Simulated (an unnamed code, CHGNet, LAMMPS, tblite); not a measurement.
How well does each level of theory give the zone-centre TO phonon frequency of rock-salt NaCl?

Reference value: 172 cm⁻¹ (measured, temperature not stated, not corrected to a static lattice, sources range from 164 to 178; as tabulated in arXiv:2311.05107).

```json
[
 {"level (code)": "ionic model catlow1977 (shell model, LAMMPS)", "value (cm⁻¹)": "178", "cell (Å³/atom)": "21.44"},
 {"level (code)": "ionic model joung2008 (rigid ions, set for SPC/E water, LAMMPS)", "value (cm⁻¹)": "225", "cell (Å³/atom)": "23.40"},
 {"level (code)": "ionic model tosi-fumi1964 (rigid ions, LAMMPS)", "value (cm⁻¹)": "156", "cell (Å³/atom)": "22.17"},
 {"level (code)": "GFN1-xTB (tblite)", "value (cm⁻¹)": "155", "cell (Å³/atom)": "19.98"},
 {"level (code)": "CHGNet-r²SCAN (CHGNet)", "value (cm⁻¹)": "[?]", "cell (Å³/atom)": "21.80"},
 {"level (code)": "LDA (unnamed code)", "value (cm⁻¹)": "188", "cell (Å³/atom)": "20.39"},
 {"level (code)": "PBE (unnamed code)", "value (cm⁻¹)": "[?]", "cell (Å³/atom)": "23.10"},
 {"level (code)": "PBEsol (unnamed code)", "value (cm⁻¹)": "166", "cell (Å³/atom)": "21.97"},
 {"level (code)": "r²SCAN (unnamed code)", "value (cm⁻¹)": "[?]", "cell (Å³/atom)": "22.04"}
]
```

### Question
Complete the blanks.

### Answer

- CHGNet-r²SCAN (CHGNet), value (cm⁻¹): 167
- PBE (unnamed code), value (cm⁻¹): 151
- r²SCAN (unnamed code), value (cm⁻¹): 174

Differences against the reference: ionic model catlow1977 +3.5 %, ionic model joung2008 +31 %, ionic model tosi-fumi1964 -9.3 %, GFN1-xTB -9.9 %, CHGNet-r²SCAN -2.9 %, LDA +9.3 %, PBE -12.2 %, PBEsol -3.5 %, r²SCAN +1.2 %.

Leaving aside ionic model catlow1977, ionic model joung2008, ionic model tosi-fumi1964, which can be fitted to such values or carry a doubt: Nearest to the reference value, and too close to rank given the spread of its sources and the missing thermal and zero-point corrections: r²SCAN (+1.2 %), CHGNet-r²SCAN (-2.9 %), PBEsol (-3.5 %). Further from it, and also too close to rank among themselves: LDA (+9.3 %), GFN1-xTB (-9.9 %), PBE (-12.2 %).

The reference has no zero-point or thermal correction, while the calculations are for a static lattice, so the differences are not the levels' errors alone.  GFN1-xTB: the method was fitted mainly to molecules. GFN1-xTB: the run uses a supercell at the zone centre in place of a k mesh. Each level is taken at its own relaxed cell. Cutoffs differ between the levels. The unnamed code's density-functional and Hartree–Fock values are scalar-relativistic unless marked +SOC, with PAW data made under PBE.

Empirical potentials (ionic model catlow1977, ionic model joung2008, ionic model tosi-fumi1964) are fitted to chosen data, which need not cover the solid at hand: agreement can be built in, and what lay outside the fit can be far off. Machine-learned potentials (CHGNet-r²SCAN) are trained on DFT data, which may include these solids.

Differences are worked out from the printed values.
